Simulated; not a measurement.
CsBr (CsCl type, Pm-3m), DFT-PBE with PAW potentials, all energies at zero smearing, with the estimated change up to a 700 eV cutoff added, with one set of potentials and settings (totals compare only within such a set). Cell of 2 atoms (1 Cs, 1 Br): -8457.484 eV.

```json
[
 {"element": "Cs", "reference phase": "P6_3/mmc, 2 atoms in the cell", "E (eV/atom)": "-5670.7673"},
 {"element": "Br", "reference phase": "Cmce, 4 atoms in the cell", "E (eV/atom)": "-2783.1821"}
]
```

Formation energy per atom, worked out: (-8457.484 − 1×(-5670.7673) − 1×(-2783.1821))/2 = -1.767 eV/atom (-171 kJ per mol of atoms), at 0 K, without zero-point energy or fitted corrections.

Measured, for comparison: ΔH_f (eV/atom) -2.10 [room temperature; 298 K; as given in Amanda Wang, Ryan Kingsbury, Matthew McDermott et al., Scientific Reports (2021), doi:10.1038/s41598-021-94550-5] against -1.77. The calculation is for a static lattice.

The PBE relaxation kept the symmetry of its start. The references are the lowest solids computed at this level, not always the standard phases. Spin–orbit coupling is left out wherever it is not named.

Potentials: the later of the program's two PAW sets.
